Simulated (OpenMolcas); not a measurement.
**C2H3F (SMILES C=CF) at mPW1PW91/def2-TZVP**

What is the vertical electron affinity of C2H3F at mPW1PW91/def2-TZVP? 

The calculation is run with OpenMolcas 26.06.

**What was measured.**

NIST CCCBDB quotes, for the gas: dipole moment 1.43 D.

The results are compared with them further down.

### Step 1. The system as given

C2H3F has 6 atoms, charge 0, and is taken as a singlet. SMILES: `C=CF`. Geometry: relaxed at PBE0-D4/def2-TZVP.

Bond lengths: C1–C2 1.316 Å, C2–F3 1.336 Å, C1–H4 1.082 Å, C1–H5 1.081 Å, C2–H6 1.084 Å. Angles: C1–C2–F3 122.3°, C1–C2–H6 125.7°, F3–C2–H6 112.0°, C2–C1–H4 121.6°, C2–C1–H5 119.2°, H4–C1–H5 119.2°.

### Step 2. The energy at mPW1PW91/def2-TZVP

job.input

```
* C2H3F Kohn-Sham DFT

&GATEWAY
 BASLIB
 $CurrDir
 COORD
 6
 angstrom
 C       -0.536200       0.076400      -0.442800
 C        0.490000      -0.016300       0.376600
 F        0.966200      -1.192400       0.795500
 H       -1.043900      -0.803300      -0.816600
 H       -0.880200       1.054100      -0.749700
 H        1.046100       0.817400       0.790700
 BASIS
 def2-TZVP
 GROUP
 NoSym

&SEWARD

&SCF
 KSDFT
 HYB_GGA_XC_MPW1PW
 PRORBITALS
 0
```

The basis set def2-TZVP is read from a file made from the Basis Set Exchange's data (not shown).

On the command line:

```bash
$ export MOLCAS_MEM=1860
$ pymolcas job.input > job.log
```

What it wrote:

```text
--- Start Module: gateway ---
[...]
--- Stop Module: gateway /rc=_RC_ALL_IS_WELL_ ---
--- Start Module: seward ---
[...]
      Basis functions          111
--- Stop Module: seward /rc=_RC_ALL_IS_WELL_ ---
[...]
--- Start Module: scf ---
[...]
       Convergence after  12 Iterations
[...]
::    Total KS-DFT energy                            -177.8550301949
[...]
      Total spin, S                                     0.0000000000
[...]
      Total electronic charge=   24.000000
      Total            charge=   -0.000000
[...]
      Dipole Moment (debye):
      Origin of the operator (angstrom)=    0.3676   -0.4532    0.2941
                   X= -4.0050E-01               Y=  1.2314E+00               Z= -3.6033E-01           Total=  1.3441E+00
      Quadrupole Moment (debye*angstrom):
[...]
--- Stop Module: scf /rc=_RC_ALL_IS_WELL_ ---
[...]
```

Wall time 15 s (1 thread of Arm Neoverse V1, shared host); peak memory 0.66 GiB.

### Step 3. The doublet anion at the same level

job.input

```
&gateway
 baslib=$CurrDir
 coord
 6
 angstrom
 C       -0.536200       0.076400      -0.442800
 C        0.490000      -0.016300       0.376600
 F        0.966200      -1.192400       0.795500
 H       -1.043900      -0.803300      -0.816600
 H       -0.880200       1.054100      -0.749700
 H        1.046100       0.817400       0.790700
 basis=def2-TZVP
 group=NoSym

&seward

&scf
 uhf
 charge=-1
 spin=2
 ksdft=HYB_GGA_XC_MPW1PW
 prorbitals=0
```

The basis set def2-TZVP is read from a file made from the Basis Set Exchange's data (not shown).

On the command line:

```bash
$ export MOLCAS_MEM=1860
$ pymolcas job.input > job.log
```

What it wrote:

```text
--- Start Module: gateway ---
[...]
--- Stop Module: gateway /rc=_RC_ALL_IS_WELL_ ---
--- Start Module: seward ---
[...]
      Basis functions          111
--- Stop Module: seward /rc=_RC_ALL_IS_WELL_ ---
[...]
--- Start Module: scf ---
[...]
       Convergence after  16 Iterations
[...]
::    Total KS-DFT energy                            -177.7628176179
[...]
      Total spin, S                                     0.5019388038
[...]
      Total electronic charge=   25.000000
      Total            charge=   -1.000000
[...]
      Dipole Moment (debye):
      Origin of the operator (angstrom)=    0.3676   -0.4532    0.2941
                   X=  1.6654E+00               Y= -1.1358E+00               Z=  1.3638E+00           Total=  2.4338E+00
      Center of Charge (angstrom)
[...]
--- Stop Module: scf /rc=_RC_ALL_IS_WELL_ ---
[...]
```

It took 24 s on 1 thread of Arm Neoverse V1, shared host; peak memory 0.66 GiB.

### Step 4. What came out

At mPW1PW91/def2-TZVP:

| quantity | value |
| --- | --- |
| singlet C2H3F: total energy | -177.85503 Eh |
| singlet C2H3F: dipole moment | 1.34 D |
| singlet C2H3F: HOMO energy | -7.77 eV |
| singlet C2H3F: LUMO energy | 0.26 eV |
| singlet C2H3F: HOMO–LUMO gap | 8.03 eV |
| doublet anion: total energy | -177.76282 Eh |
| doublet anion: HOMO energy (highest over α and β) | 4.75 eV |
| doublet anion: LUMO energy (lowest over α and β) | 7.58 eV |
| doublet anion: ⟨S²⟩ | 0.754 |
| vertical electron affinity (to the doublet anion) | -2.509 eV |

**Reading.** The anion lies 2.51 eV (58 kcal/mol) above the neutral: the electron isn't bound at this level, and such a value depends on the basis. Without diffuse functions anions come out too high. At mPW1PW91/def2-TZVP: Experiment gives 1.43 D for the dipole moment (NIST CCCBDB), so the computed value is 0.09 D (6 %) too low. The HOMO (doublet anion) lies at positive energy, 4.75 eV; only total energies tell whether the electron is bound.
